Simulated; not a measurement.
According to DFT-PBEsol with PAW potentials, C in the graphite structure (P6_3/mmc) relaxes to a = 2.459 Å, c = 7.311 Å. C on 2b has 3 nearest neighbours from 1.42 Å (trigonal planar); C on 2c has 3 nearest neighbours from 1.42 Å (trigonal planar).

Electronic character: no gap, with almost no states at the Fermi level (zero-gap or semimetallic).

Measured, for comparison: c (Å) 6.670 [0 K or low temperature; as given in Kristian Berland, Øyvind Borck, Per Hyldgaard, Computer Physics Communications (2010), arXiv:1007.3305] against 7.311. The calculation is for a static lattice.

Symmetry was held in the PBEsol relaxation. A crystal of weakly bound layers computed without a dispersion correction: the cell and the soft elastic constants depend strongly on that.

Potentials: the earlier of the program's two PAW sets. The files were generated under PBE; for other functionals the program regenerates the frozen cores, and for LDA and PBEsol the local potential too.
